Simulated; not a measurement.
**CHAl (triplet): from Hartree-Fock to the top rungs at distance Al1–H3 = 1.601 Å, 6-31G**

Aim: climb from Hartree-Fock through coupled cluster and multireference methods for CHAl (triplet) at one geometry and basis, and see what each rung misses.

Program: an electronic-structure code, Gaussian basis. Level of theory: 6-31G, core rule «outside noble gas», up to 6 orbitals frozen. These are calculated values, not measurements.

Plan: UHF; CCSD(T) on ROHF; CCSD(T) on UHF; BCCD(T) on ROHF; CISD; CCSDT(Q) on ROHF; CCSDT(Q) on UHF; CISDTQ; CCSDTQ on ROHF; CCSDTQ on UHF; CASSCF and MRCISD+Q, 4 electrons in 4 orbitals; CASSCF and NEVPT2, 4 electrons in 4 orbitals; CASSCF and MRCISD+Q, 8 electrons in 9 orbitals; CASSCF and NEVPT4(SD), 8 electrons in 9 orbitals; CASSCF and NEVPT2, 8 electrons in 9 orbitals; Full CI.

16 further runs of the same task are left out: 1 for a known fault of the program, 14 that didn't finish, 1 set aside as unsound or not needed.

## Step 1: The geometry

The geometry derives from a PBE0/def2-TZVP stationary point (not a proven minimum). One bond is set to the value named and the two fragments are kept rigid.

3 atoms, charge 0, spin multiplicity 3.

Atoms are counted from 1 here; the program's logs count them from 0.

Bond lengths: Al1–C2 1.916 Å, Al1–H3 1.601 Å. Angles: C2–Al1–H3 180.0°.

In the tables R marks a restricted open-shell determinant and U an unrestricted one; 'pair' is the active space of 4 electrons in 4 orbitals; 'valence' is the active space of 8 electrons in 9 orbitals; energies count from the table's Hartree-Fock row.

## Step 2: UHF

File in.yaml:

```yaml
crystal:
  periodic: [false, false, false]
  atoms:
    - {symbol: Al, position_ang: [0.000000, 0.000000, 0.105100]}
    - {symbol: C, position_ang: [0.000000, 0.000000, -1.811100]}
    - {symbol: H, position_ang: [0.000000, 0.000000, 1.706000]}
basis:
  gaussian: {orbitals: 6-31G}
magnetization: {spin_polarized: true, initial_magnetization: 2}
hamiltonian: {xc: hf}
output: {orbitals: {seedname: orbitals}}
```

On the command line:

```sh
dft run in.yaml --threads 1 --pin off --events-out ev --progress --plain --max-ram 2393MiB
```

The log of the run:

```text
Functional definition: HF
  name "HF"
  cite "Fock, Z. Phys. 61, 126 (1930) doi:10.1007/BF01340294"
  parent pbe
  exchange = exact_x
  correlation = 0
297 factors; integrals over basis functions are off by at most 1.3e-4 eV
mean field evaluation 1: about -7621.6333 eV, gradient 9.6e0 eV
mean field evaluation 2: about -7621.6352 eV, gradient 9.6e0 eV
mean field evaluation 4: about -7622.3950 eV, gradient 1.2e0 eV
mean field evaluation 8: about -7622.4249 eV, gradient 7.3e-3 eV
mean field evaluation 16: about -7622.3130 eV, gradient 1.9e0 eV
mean field evaluation 32: about -7622.6064 eV, gradient 7.4e-1 eV
mean field evaluation 64: about -7622.0069 eV, gradient 2.5e0 eV
mean field evaluation 96: about -7619.1008 eV, gradient 9.4e0 eV
mean field evaluation 128: about -7622.4403 eV, gradient 1.8e-1 eV
mean field evaluation 160: about -7622.6488 eV, gradient 1.2e0 eV
mean field evaluation 192: about -7622.4249 eV, gradient 5.2e-6 eV
mean field evaluation 224: about -7617.1189 eV, gradient 3.6e-2 eV
mean field -7622.67778810 eV, -280.1282418762 hartree, gradient 2.7e-6 eV, S^2 2.739163; 5 other end points of the search recorded, 0 dependent functions left out
reference -7622.67778810 eV, -280.1282418762 hartree; 11, 9 occupied and 13, 15 virtual orbitals, 297 factors
Total energy: -7622.67778810 eV, -280.1282418762 hartree
```

It took 1 s on 1 thread of Arm Neoverse V1, shared host.

From the report: ⟨S²⟩ of the determinant 2.739 (pure triplet: 2.00). The determinant is far from a pure spin state, so its energy mixes those of several spin states (harmless only where they are near-degenerate, as at dissociation).

## Step 3: CCSD(T) on ROHF

Changes to in.yaml since step 2:

```diff
@@ -8,4 +8,3 @@
   gaussian: {orbitals: 6-31G}
-magnetization: {spin_polarized: true, initial_magnetization: 2}
-hamiltonian: {xc: hf}
-output: {orbitals: {seedname: orbitals}}
+magnetization: {spin_polarized: false, initial_magnetization: 2}
+correlation: {method: ccsd_t, electrons: outside_noble_gas}
```

The command is unchanged.

The log of the run (excerpt; [...] marks lines left out):

```text
Functional definition: HF
  name "HF"
  cite "Fock, Z. Phys. 61, 126 (1930) doi:10.1007/BF01340294"
  parent pbe
[...]
297 factors; integrals over basis functions are off by at most 1.3e-4 eV
[...]
mean field -7622.36272449 eV, -280.1166635021 hartree, gradient 4.2e-6 eV, S^2 2.000000; 9 other end points of the search recorded, 0 dependent functions left out
[...]
determinant -7622.36272449 eV, -280.1166635021 hartree, with singles and doubles -7625.56715643 eV, -280.2344242038 hartree
determinant -7621.59954776 eV, -280.0886172745 hartree, with singles and doubles -7625.26250968 eV, -280.2232286420 hartree
determinant -7619.72904474 eV, -280.0198775563 hartree, with singles and doubles -7622.42130924 eV, -280.1188164520 hartree
determinant -7619.32243118 eV, -280.0049347836 hartree, with singles and doubles -7622.24852382 eV, -280.1124667049 hartree
determinant -7622.36272449 eV, -280.1166635021 hartree, with singles and doubles -7625.56865135 eV, -280.2344791412 hartree
determinant -7621.59954776 eV, -280.0886172745 hartree, with singles and doubles -7625.26661952 eV, -280.2233796759 hartree
[...]
unrestricted determinant -7622.67778810 eV, -280.1282418762 hartree, S^2 2.7392
6 core orbitals not correlated: weight in the atoms' cores, before any rotation towards them, 1.000 or more for the frozen orbitals, at most 0.000 for the correlated occupied ones
reference -7622.36272449 eV, -280.1166635021 hartree; 5, 3 occupied and 13, 15 virtual orbitals, 297 factors
second order -2.51534935 eV of doubles, -0.02569388 eV of singles
cycle   1  -3.20592756 eV  change   -7.0e-7 eV  update   4.3e-6
perturbative correction -0.15315452 eV, -0.0056283248 hartree
Total energy: -7625.72180657 eV, -280.2401074916 hartree
```

It took 1.4 s on 1 thread of Arm Neoverse V1, shared host.

From the report: correlation -3.3591 eV; T1 0.045; largest double amplitude 0.08.

## Step 4: CCSD(T) on UHF

Changes to in.yaml since step 3:

```diff
@@ -8,3 +8,3 @@
   gaussian: {orbitals: 6-31G}
-magnetization: {spin_polarized: false, initial_magnetization: 2}
+magnetization: {spin_polarized: true, initial_magnetization: 2}
 correlation: {method: ccsd_t, electrons: outside_noble_gas}
```

Same command.

The log of the run (excerpt; [...] marks lines left out):

```text
Functional definition: HF
  name "HF"
  cite "Fock, Z. Phys. 61, 126 (1930) doi:10.1007/BF01340294"
  parent pbe
[...]
297 factors; integrals over basis functions are off by at most 1.3e-4 eV
[...]
mean field -7622.67778810 eV, -280.1282418762 hartree, gradient 3.7e-6 eV, S^2 2.739163; 20 other end points of the search recorded, 0 dependent functions left out
determinant -7622.67778810 eV, -280.1282418762 hartree, with singles and doubles -7625.24551839 eV, -280.2226042238 hartree
determinant -7622.42491549 eV, -280.1189489790 hartree, with singles and doubles -7625.56482871 eV, -280.2343386615 hartree
determinant -7622.41970598 eV, -280.1187575330 hartree, with singles and doubles -7625.54911335 eV, -280.2337611329 hartree
determinant -7620.37181922 eV, -280.0434990826 hartree, with singles and doubles -7622.70118644 eV, -280.1291017494 hartree
[...]
determinant -7619.24038340 eV, -280.0019195832 hartree, with singles and doubles -7622.64388883 eV, -280.1269961008 hartree
determinant -7622.67778810 eV, -280.1282418762 hartree, with singles and doubles -7625.29543551 eV, -280.2244386442 hartree
determinant -7622.42491549 eV, -280.1189489790 hartree, with singles and doubles -7625.57257839 eV, -280.2346234569 hartree
determinant -7622.41970598 eV, -280.1187575330 hartree, with singles and doubles -7625.57273073 eV, -280.2346290555 hartree
6 core orbitals not correlated: weight in the atoms' cores, before any rotation towards them, 1.000 or more for the frozen orbitals, at most 0.000 for the correlated occupied ones
reference -7622.42491549 eV, -280.1189489790 hartree; 5, 3 occupied and 13, 15 virtual orbitals, 297 factors
second order -2.35757777 eV of doubles, -0.00000000 eV of singles
cycle   1  -3.14766386 eV  change   -9.7e-7 eV  update   2.4e-6
perturbative correction -0.14654064 eV, -0.0053852692 hartree
Total energy: -7625.71911999 eV, -280.2400087617 hartree
```

Run time: 2.1 s. Hardware: 1 thread of Arm Neoverse V1, shared host.

From the report: ⟨S²⟩ of the determinant 2.111 (pure triplet: 2.00); correlation -3.2942 eV; T1 0.064; largest double amplitude 0.08.

## Step 5: BCCD(T) on ROHF

Changes to in.yaml since step 4:

```diff
@@ -8,3 +8,3 @@
   gaussian: {orbitals: 6-31G}
-magnetization: {spin_polarized: true, initial_magnetization: 2}
-correlation: {method: ccsd_t, electrons: outside_noble_gas}
+magnetization: {spin_polarized: false, initial_magnetization: 2}
+correlation: {method: bccd_t, electrons: outside_noble_gas}
```

Launched as before.

The log of the run (excerpt; [...] marks lines left out):

```text
Functional definition: HF
  name "HF"
  cite "Fock, Z. Phys. 61, 126 (1930) doi:10.1007/BF01340294"
  parent pbe
[...]
297 factors; integrals over basis functions are off by at most 1.3e-4 eV
[...]
mean field -7622.36272449 eV, -280.1166635021 hartree, gradient 4.2e-6 eV, S^2 2.000000; 9 other end points of the search recorded, 0 dependent functions left out
[...]
determinant -7622.36272449 eV, -280.1166635021 hartree, with singles and doubles -7625.56715643 eV, -280.2344242038 hartree
determinant -7621.59954776 eV, -280.0886172745 hartree, with singles and doubles -7625.26250968 eV, -280.2232286420 hartree
determinant -7619.72904474 eV, -280.0198775563 hartree, with singles and doubles -7622.42130924 eV, -280.1188164520 hartree
determinant -7619.32243118 eV, -280.0049347836 hartree, with singles and doubles -7622.24852382 eV, -280.1124667049 hartree
determinant -7622.36272449 eV, -280.1166635021 hartree, with singles and doubles -7625.56865135 eV, -280.2344791412 hartree
determinant -7621.59954776 eV, -280.0886172745 hartree, with singles and doubles -7625.26661952 eV, -280.2233796759 hartree
[...]
unrestricted determinant -7622.67778810 eV, -280.1282418762 hartree, S^2 2.7392
6 core orbitals not correlated: weight in the atoms' cores, before any rotation towards them, 1.000 or more for the frozen orbitals, at most 0.000 for the correlated occupied ones
reference -7622.36272449 eV, -280.1166635021 hartree; 5, 3 occupied and 13, 15 virtual orbitals, 297 factors
second order -2.51534935 eV of doubles, -0.02569388 eV of singles
cycle   1  -3.16853575 eV  change    3.7e-2 eV  update   3.1e-2
[...]
cycle  12  -3.16773385 eV  change    3.4e-6 eV  update   8.8e-6
perturbative correction -0.17876734 eV, -0.0065695785 hartree
Total energy: -7625.70922568 eV, -280.2396451525 hartree
```

It took 1.4 s on 1 thread of Arm Neoverse V1, shared host.

From the report: correlation -3.3465 eV; largest double amplitude 0.08.

## Step 6: CISD

Changes to in.yaml since step 5:

```diff
@@ -9,2 +9,2 @@
 magnetization: {spin_polarized: false, initial_magnetization: 2}
-correlation: {method: bccd_t, electrons: outside_noble_gas}
+correlation: {active_space: {ras: {orbitals: [3, 2, 13], electrons: 8, max_holes: 2, max_particles: 2}, fixed_orbitals: true}}
```

The command is unchanged.

The log of the run:

```text
Functional definition: HF
  name "HF"
  cite "Fock, Z. Phys. 61, 126 (1930) doi:10.1007/BF01340294"
  parent pbe
  exchange = exact_x
  correlation = 0
297 factors; integrals over basis functions are off by at most 1.3e-4 eV
mean field evaluation 1: about -7621.8218 eV, gradient 1.1e1 eV
mean field evaluation 2: about -7621.8236 eV, gradient 1.1e1 eV
mean field evaluation 4: about -7622.3100 eV, gradient 3.5e0 eV
mean field evaluation 8: about -7622.3624 eV, gradient 1.2e-1 eV
mean field evaluation 16: about -7621.5979 eV, gradient 2.5e-1 eV
mean field evaluation 32: about -7622.3626 eV, gradient 9.1e-2 eV
mean field -7622.36272449 eV, -280.1166635021 hartree, gradient 4.2e-6 eV, S^2 2.000000; 7 other end points of the search recorded, 0 dependent functions left out
reference -7622.36272449 eV, -280.1166635021 hartree; 11, 9 occupied and 13, 15 virtual orbitals, 297 factors
state -7625.41398509 eV, -280.2287952608 hartree
Total energy: -7625.41398509 eV, -280.2287952608 hartree
```

Wall time 0.72 s (1 thread of Arm Neoverse V1, shared host).

From the report: 3,908 determinants.

## Step 7: CCSDT(Q) on ROHF

Changes to in.yaml since step 6:

```diff
@@ -9,2 +9,2 @@
 magnetization: {spin_polarized: false, initial_magnetization: 2}
-correlation: {active_space: {ras: {orbitals: [3, 2, 13], electrons: 8, max_holes: 2, max_particles: 2}, fixed_orbitals: true}}
+correlation: {method: ccsdt_q, electrons: outside_noble_gas}
```

Launched as before.

The log of the run (excerpt; [...] marks lines left out):

```text
Functional definition: HF
  name "HF"
  cite "Fock, Z. Phys. 61, 126 (1930) doi:10.1007/BF01340294"
  parent pbe
[...]
501 factors; integrals over basis functions are off by at most 1.2e-7 eV
[...]
mean field -7622.36282752 eV, -280.1166672883 hartree, gradient 4.4e-6 eV, S^2 2.000000; 9 other end points of the search recorded, 0 dependent functions left out
[...]
determinant -7622.36282752 eV, -280.1166672883 hartree, with singles and doubles -7625.56727349 eV, -280.2344285058 hartree
determinant -7621.59965668 eV, -280.0886212773 hartree, with singles and doubles -7625.26262537 eV, -280.2232328936 hartree
determinant -7619.72916311 eV, -280.0198819064 hartree, with singles and doubles -7622.42142597 eV, -280.1188207417 hartree
determinant -7619.32254622 eV, -280.0049390113 hartree, with singles and doubles -7622.24864706 eV, -280.1124712339 hartree
determinant -7622.36282752 eV, -280.1166672883 hartree, with singles and doubles -7625.56876885 eV, -280.2344834591 hartree
determinant -7621.59965668 eV, -280.0886212773 hartree, with singles and doubles -7625.26673401 eV, -280.2233838834 hartree
[...]
unrestricted determinant -7622.67789807 eV, -280.1282459175 hartree, S^2 2.7392
6 core orbitals not correlated: weight in the atoms' cores, before any rotation towards them, 1.000 or more for the frozen orbitals, at most 0.000 for the correlated occupied ones
reference -7622.36282752 eV, -280.1166672883 hartree; 5, 3 occupied and 13, 15 virtual orbitals, 501 factors
second order -2.51537406 eV of doubles, -0.02569331 eV of singles
cycle   1  -2.87141387 eV  change   -3.3e-1 eV  update   1.1e-1
[...]
cycle  24  -3.40910663 eV  change   -1.5e-7 eV  update   4.3e-7
perturbative correction -0.01501599 eV, -0.0005518273 hartree
Total energy: -7625.78695013 eV, -280.2425014734 hartree
```

It took 3.9 s on 1 thread of Arm Neoverse V1, shared host.

From the report: correlation -3.4241 eV; T1 0.044; largest double amplitude 0.09.

## Step 8: CCSDT(Q) on UHF

Changes to in.yaml since step 7:

```diff
@@ -8,3 +8,3 @@
   gaussian: {orbitals: 6-31G}
-magnetization: {spin_polarized: false, initial_magnetization: 2}
+magnetization: {spin_polarized: true, initial_magnetization: 2}
 correlation: {method: ccsdt_q, electrons: outside_noble_gas}
```

Launched as before.

The log of the run (excerpt; [...] marks lines left out):

```text
Functional definition: HF
  name "HF"
  cite "Fock, Z. Phys. 61, 126 (1930) doi:10.1007/BF01340294"
  parent pbe
[...]
501 factors; integrals over basis functions are off by at most 1.2e-7 eV
[...]
mean field -7622.67789807 eV, -280.1282459175 hartree, gradient 3.8e-6 eV, S^2 2.739165; 20 other end points of the search recorded, 0 dependent functions left out
determinant -7622.67789807 eV, -280.1282459175 hartree, with singles and doubles -7625.24563189 eV, -280.2226083947 hartree
determinant -7622.42501689 eV, -280.1189527053 hartree, with singles and doubles -7625.56494573 eV, -280.2343429621 hartree
determinant -7622.41980840 eV, -280.1187612969 hartree, with singles and doubles -7625.54921191 eV, -280.2337647546 hartree
determinant -7620.37194573 eV, -280.0435037321 hartree, with singles and doubles -7622.70131865 eV, -280.1291066080 hartree
[...]
determinant -7622.67789807 eV, -280.1282459175 hartree, with singles and doubles -7625.29555078 eV, -280.2244428802 hartree
determinant -7622.42501689 eV, -280.1189527053 hartree, with singles and doubles -7625.57269613 eV, -280.2346277840 hartree
determinant -7622.41980840 eV, -280.1187612969 hartree, with singles and doubles -7625.57284732 eV, -280.2346333401 hartree
6 core orbitals not correlated: weight in the atoms' cores, before any rotation towards them, 1.000 or more for the frozen orbitals, at most 0.000 for the correlated occupied ones
reference -7622.42501689 eV, -280.1189527053 hartree; 5, 3 occupied and 13, 15 virtual orbitals, 501 factors
second order -2.35759638 eV of doubles, -0.00000000 eV of singles
cycle   1  -2.71182714 eV  change   -3.5e-1 eV  update   1.1e-1
[...]
cycle  26  -3.34912679 eV  change   -5.3e-7 eV  update   2.9e-7
perturbative correction -0.01881959 eV, -0.0006916070 hartree
Total energy: -7625.79296326 eV, -280.2427224516 hartree
```

Run time: 4.7 s. Hardware: 1 thread of Arm Neoverse V1, shared host.

From the report: ⟨S²⟩ of the determinant 2.111 (pure triplet: 2.00); correlation -3.3679 eV; T1 0.065; largest double amplitude 0.09.

## Step 9: CISDTQ

Changes to in.yaml since step 8:

```diff
@@ -8,3 +8,3 @@
   gaussian: {orbitals: 6-31G}
-magnetization: {spin_polarized: true, initial_magnetization: 2}
-correlation: {method: ccsdt_q, electrons: outside_noble_gas}
+magnetization: {spin_polarized: false, initial_magnetization: 2}
+correlation: {active_space: {ras: {orbitals: [3, 2, 13], electrons: 8, max_holes: 4, max_particles: 4}, fixed_orbitals: true}}
```

The command is unchanged.

The log of the run:

```text
Functional definition: HF
  name "HF"
  cite "Fock, Z. Phys. 61, 126 (1930) doi:10.1007/BF01340294"
  parent pbe
  exchange = exact_x
  correlation = 0
297 factors; integrals over basis functions are off by at most 1.3e-4 eV
mean field evaluation 1: about -7621.8218 eV, gradient 1.1e1 eV
mean field evaluation 2: about -7621.8236 eV, gradient 1.1e1 eV
mean field evaluation 4: about -7622.3100 eV, gradient 3.5e0 eV
mean field evaluation 8: about -7622.3624 eV, gradient 1.2e-1 eV
mean field evaluation 16: about -7621.5979 eV, gradient 2.5e-1 eV
mean field evaluation 32: about -7622.3626 eV, gradient 9.1e-2 eV
mean field -7622.36272449 eV, -280.1166635021 hartree, gradient 4.2e-6 eV, S^2 2.000000; 7 other end points of the search recorded, 0 dependent functions left out
reference -7622.36272449 eV, -280.1166635021 hartree; 11, 9 occupied and 13, 15 virtual orbitals, 297 factors
state -7625.77506262 eV, -280.2420646153 hartree
Total energy: -7625.77506262 eV, -280.2420646153 hartree
```

It took 4.7 s on 1 thread of Arm Neoverse V1, shared host.

From the report: 276,300 determinants.

## Step 10: CCSDTQ on ROHF

Changes to in.yaml since step 9:

```diff
@@ -9,2 +9,2 @@
 magnetization: {spin_polarized: false, initial_magnetization: 2}
-correlation: {active_space: {ras: {orbitals: [3, 2, 13], electrons: 8, max_holes: 4, max_particles: 4}, fixed_orbitals: true}}
+correlation: {method: ccsdtq, electrons: outside_noble_gas}
```

Launched as before.

The log of the run (excerpt; [...] marks lines left out):

```text
Functional definition: HF
  name "HF"
  cite "Fock, Z. Phys. 61, 126 (1930) doi:10.1007/BF01340294"
  parent pbe
[...]
501 factors; integrals over basis functions are off by at most 1.2e-7 eV
[...]
mean field -7622.36282752 eV, -280.1166672883 hartree, gradient 4.4e-6 eV, S^2 2.000000; 9 other end points of the search recorded, 0 dependent functions left out
[...]
determinant -7622.36282752 eV, -280.1166672883 hartree, with singles and doubles -7625.56727349 eV, -280.2344285058 hartree
determinant -7621.59965668 eV, -280.0886212773 hartree, with singles and doubles -7625.26262537 eV, -280.2232328936 hartree
determinant -7619.72916311 eV, -280.0198819064 hartree, with singles and doubles -7622.42142597 eV, -280.1188207417 hartree
determinant -7619.32254622 eV, -280.0049390113 hartree, with singles and doubles -7622.24864706 eV, -280.1124712339 hartree
determinant -7622.36282752 eV, -280.1166672883 hartree, with singles and doubles -7625.56876885 eV, -280.2344834591 hartree
determinant -7621.59965668 eV, -280.0886212773 hartree, with singles and doubles -7625.26673401 eV, -280.2233838834 hartree
[...]
unrestricted determinant -7622.67789807 eV, -280.1282459175 hartree, S^2 2.7392
6 core orbitals not correlated: weight in the atoms' cores, before any rotation towards them, 1.000 or more for the frozen orbitals, at most 0.000 for the correlated occupied ones
reference -7622.36282752 eV, -280.1166672883 hartree; 5, 3 occupied and 13, 15 virtual orbitals, 501 factors
second order -2.51537406 eV of doubles, -0.02569331 eV of singles
cycle   1  -2.87141387 eV  change   -3.3e-1 eV  update   1.1e-1
[...]
cycle  24  -3.42408140 eV  change   -5.4e-7 eV  update   5.9e-7
Total energy: -7625.78690892 eV, -280.2424999588 hartree
```

Run time: 27 s. Hardware: 1 thread of Arm Neoverse V1, shared host.

From the report: correlation -3.4241 eV; T1 0.043; largest double amplitude 0.09.

[end of part 1 of 2]
